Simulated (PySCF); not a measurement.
PySCF input (M06-2X/def2-TZVPD):

```python
from pyscf import gto, scf, dft

mol = gto.M(
    atom='''
    O     0.01896663   -0.71043085    0.00501195
    C    -0.00767407    0.70487061   -0.00510197
    C     1.32701526   -1.23358840   -0.00630597
    C    -1.44885685    1.16522519    0.00822254
    H     0.53191605    1.09348631    0.87107085
    H     0.51138476    1.08044940   -0.89918082
    H     1.24509694   -2.31950930    0.00264131
    H     1.87638747   -0.92393236   -0.90539463
    H     1.89703806   -0.91081970    0.87514254
    H    -1.97905540    0.78806055   -0.86721785
    H    -1.95854557    0.80108383    0.90118280
    H    -1.49886130    2.25558362    0.00077261
    ''',
    basis='def2-tzvpd',
    charge=0,
    spin=0,
    verbose=4,
)

mf = dft.RKS(mol, xc='m062x').density_fit(auxbasis='def2-universal-jkfit')
mf.grids.level = 4
mf.conv_tol = 1e-9
mf.max_cycle = 100
mf.max_memory = 1500
mf.kernel()
if not mf.converged:
    mf = mf.newton()
    mf.kernel(mf.make_rdm1())
mf.analyze()
```

Output:

```
PySCF version 2.14.0

[INPUT] verbose = 4
[INPUT] num. atoms = 12
[INPUT] num. electrons = 34
[INPUT] charge = 0
[INPUT] spin (= nelec alpha-beta = 2S) = 0
[INPUT] symmetry False subgroup None
[INPUT] Mole.unit = angstrom
[INPUT] Symbol           X                Y                Z      unit          X                Y                Z       unit  Magmom
[INPUT]  1 O      0.018966630000  -0.710430850000   0.005011950000 AA    0.035841736206  -1.342519736942   0.009471212850 Bohr   0.0
[INPUT]  2 C     -0.007674070000   0.704870610000  -0.005101970000 AA   -0.014501890561   1.332012406155  -0.009641325996 Bohr   0.0
[INPUT]  3 C      1.327015260000  -1.233588400000  -0.006305970000 AA    2.507695404518  -2.331144226440  -0.011916556250 Bohr   0.0
[INPUT]  4 C     -1.448856850000   1.165225190000   0.008222540000 AA   -2.737942640200   2.201956482544   0.015538348648 Bohr   0.0
[INPUT]  5 H      0.531916050000   1.093486310000   0.871070850000 AA    1.005175655760   2.066389646861   1.646085341592 Bohr   0.0
[INPUT]  6 H      0.511384760000   1.080449400000  -0.899180820000 AA    0.966377140676   2.041753457451  -1.699205486262 Bohr   0.0
[INPUT]  7 H      1.245096940000  -2.319509300000   0.002641310000 AA    2.352892215134  -4.383237320382   0.004991352510 Bohr   0.0
[INPUT]  8 H      1.876387470000  -0.923932360000  -0.905394630000 AA    3.545858421866  -1.745979118023  -1.710947885352 Bohr   0.0
[INPUT]  9 H      1.897038060000  -0.910819700000   0.875142540000 AA    3.584882381276  -1.721199781859   1.653779720556 Bohr   0.0
[INPUT] 10 H     -1.979055400000   0.788060550000  -0.867217850000 AA   -3.739872691342   1.489218609074  -1.638804226834 Bohr   0.0
[INPUT] 11 H     -1.958545570000   0.801083830000   0.901182800000 AA   -3.701114729780   1.513829041518   1.702988680169 Bohr   0.0
[INPUT] 12 H     -1.498861300000   2.255583620000   0.000772610000 AA   -2.832437355710   4.262435292855   0.001460021301 Bohr   0.0

nuclear repulsion = 133.614663988484
number of shells = 93
number of NR pGTOs = 299
number of NR cGTOs = 223
basis = def2-tzvpd
ecp = {}

******** <class 'pyscf.df.df_jk.DFRKS'> ********
method = DFRKS
initial guess = minao
damping factor = 0
level_shift factor = 0
DIIS = <class 'pyscf.scf.diis.CDIIS'>
diis_start_cycle = 1
diis_space = 8
diis_damp = 0
SCF conv_tol = 1e-09
SCF conv_tol_grad = None
SCF max_cycles = 100
direct_scf = False
XC library pyscf.dft.libxc version 7.1.2
    S. Lehtola, C. Steigemann, M. J. T. Oliveira, and M. A. L. Marques,  SoftwareX 7, 1–5 (2018)
XC functionals = m062x
    Y. Zhao and D. G. Truhlar,  Theor. Chem. Acc. 120, 215 (2008)
    Y. Zhao and D. G. Truhlar,  Theor. Chem. Acc. 120, 215 (2008)
radial grids:
    Treutler-Ahlrichs [JCP 102, 346 (1995); DOI:10.1063/1.469408] (M4) radial grids

becke partition: Becke, JCP 88, 2547 (1988); DOI:10.1063/1.454033
pruning grids: <function nwchem_prune>
grids dens level: 4
symmetrized grids: False
atomic radii adjust function: <function treutler_atomic_radii_adjust>
small_rho_cutoff = 0
Set gradient conv threshold to 3.16228e-05
Initial guess from minao.
tot grids = 239752
[...]
cycle= 9 E= -194.32416416671  delta_E= -8.81e-10  |g|= 1.11e-05  |ddm|= 0.000106
  HOMO = -0.330595698374498  LUMO = 0.0191850048409606  gap/eV = 9.51802
Extra cycle  E= -194.324164166736  delta_E= -2.6e-11  |g|= 8.48e-06  |ddm|= 3.43e-05
converged SCF energy = -194.324164166736
**** SCF Summaries ****
Total Energy =                        -194.324164166736097
Nuclear Repulsion Energy =             133.614663988483898
One-electron Energy =                 -527.019155569572263
Two-electron Energy =                  199.080327414352297
Two-electron Coulomb Energy =          226.865007954682255
DFT Exchange-Correlation Energy =      -27.784680540329962
HOMO-LUMO gap [eV] =                     9.518017737542911
**** MO energy ****
MO #1   energy= -19.624857101339   occ= 2
MO #2   energy= -10.5802854526785  occ= 2
MO #3   energy= -10.5745171078834  occ= 2
MO #4   energy= -10.5226793490124  occ= 2
MO #5   energy= -1.15543771345805  occ= 2
MO #6   energy= -0.859565199890451 occ= 2
MO #7   energy= -0.764930207076642 occ= 2
MO #8   energy= -0.692627364737643 occ= 2
MO #9   energy= -0.560649683333046 occ= 2
MO #10  energy= -0.558451147453303 occ= 2
MO #11  energy= -0.526373526142859 occ= 2
MO #12  energy= -0.488679722866827 occ= 2
MO #13  energy= -0.448119921721297 occ= 2
MO #14  energy= -0.424462823853236 occ= 2
MO #15  energy= -0.416648703782613 occ= 2
MO #16  energy= -0.38860685343484  occ= 2
MO #17  energy= -0.330595698374498 occ= 2
MO #18  energy= 0.0191850048409606 occ= 0
MO #19  energy= 0.0323154513254467 occ= 0
MO #20  energy= 0.0487800060098902 occ= 0
MO #21  energy= 0.0564998754010537 occ= 0
MO #22  energy= 0.0688268565712201 occ= 0
MO #23  energy= 0.0866388338674186 occ= 0
MO #24  energy= 0.103339918782324  occ= 0
MO #25  energy= 0.108496796264862  occ= 0
MO #26  energy= 0.113107291118558  occ= 0
MO #27  energy= 0.119821605422297  occ= 0
MO #28  energy= 0.132339316061295  occ= 0
MO #29  energy= 0.137958868588971  occ= 0
MO #30  energy= 0.159685928366193  occ= 0
MO #31  energy= 0.168261377357651  occ= 0
MO #32  energy= 0.175053583761164  occ= 0
MO #33  energy= 0.188250350186993  occ= 0
MO #34  energy= 0.20322606317688   occ= 0
MO #35  energy= 0.212711874695665  occ= 0
MO #36  energy= 0.232900875242982  occ= 0
MO #37  energy= 0.23542485996258   occ= 0
MO #38  energy= 0.240165540007708  occ= 0
MO #39  energy= 0.241485264259077  occ= 0
MO #40  energy= 0.255459599360852  occ= 0
MO #41  energy= 0.257542406117687  occ= 0
MO #42  energy= 0.268754035002162  occ= 0
MO #43  energy= 0.27862613420408   occ= 0
MO #44  energy= 0.287115592985844  occ= 0
MO #45  energy= 0.291768113365747  occ= 0
MO #46  energy= 0.304170932304692  occ= 0
MO #47  energy= 0.305000906198639  occ= 0
MO #48  energy= 0.311582823819118  occ= 0
MO #49  energy= 0.313151879992192  occ= 0
MO #50  energy= 0.3153367428629    occ= 0
MO #51  energy= 0.317229539966992  occ= 0
MO #52  energy= 0.322123697253575  occ= 0
MO #53  energy= 0.338998649432503  occ= 0
MO #54  energy= 0.339765308109525  occ= 0
MO #55  energy= 0.351175667882418  occ= 0
MO #56  energy= 0.364385565162162  occ= 0
MO #57  energy= 0.368574500979479  occ= 0
MO #58  energy= 0.374646783044698  occ= 0
MO #59  energy= 0.379923019601956  occ= 0
MO #60  energy= 0.387143432377756  occ= 0
MO #61  energy= 0.393385915638655  occ= 0
MO #62  energy= 0.414050097662206  occ= 0
MO #63  energy= 0.420070142175534  occ= 0
MO #64  energy= 0.437258954081926  occ= 0
MO #65  energy= 0.443664717132053  occ= 0
MO #66  energy= 0.44788875290441   occ= 0
MO #67  energy= 0.44993531975225   occ= 0
MO #68  energy= 0.463511940439208  occ= 0
MO #69  energy= 0.463848943069813  occ= 0
MO #70  energy= 0.476353977259     occ= 0
MO #71  energy= 0.484247611427818  occ= 0
MO #72  energy= 0.501953809494665  occ= 0
MO #73  energy= 0.515125604775192  occ= 0
MO #74  energy= 0.525643057459011  occ= 0
MO #75  energy= 0.53002739521355   occ= 0
MO #76  energy= 0.548284184328932  occ= 0
MO #77  energy= 0.57941620281909   occ= 0
MO #78  energy= 0.602159403820341  occ= 0
MO #79  energy= 0.626343630562026  occ= 0
MO #80  energy= 0.65039576762728   occ= 0
MO #81  energy= 0.656415566417239  occ= 0
MO #82  energy= 0.676096844015223  occ= 0
MO #83  energy= 0.677635651128297  occ= 0
MO #84  energy= 0.68359443145631   occ= 0
MO #85  energy= 0.707650463405496  occ= 0
MO #86  energy= 0.7188102251505    occ= 0
MO #87  energy= 0.730142496580087  occ= 0
MO #88  energy= 0.734818199629097  occ= 0
MO #89  energy= 0.736950321424825  occ= 0
MO #90  energy= 0.742328058427139  occ= 0
MO #91  energy= 0.744444431824823  occ= 0
MO #92  energy= 0.76994632689512   occ= 0
MO #93  energy= 0.781316338946449  occ= 0
MO #94  energy= 0.796226306668579  occ= 0
MO #95  energy= 0.823824583866953  occ= 0
MO #96  energy= 0.826726067429107  occ= 0
MO #97  energy= 0.851483166130809  occ= 0
MO #98  energy= 0.899177284563912  occ= 0
MO #99  energy= 0.947191819373312  occ= 0
MO #100 energy= 0.953530884956801  occ= 0
MO #101 energy= 0.958153629187827  occ= 0
MO #102 energy= 1.01537271458698   occ= 0
MO #103 energy= 1.01974406207222   occ= 0
MO #104 energy= 1.06280392283389   occ= 0
MO #105 energy= 1.08267053524917   occ= 0
MO #106 energy= 1.08318246613715   occ= 0
MO #107 energy= 1.12099518631904   occ= 0
[...]
```
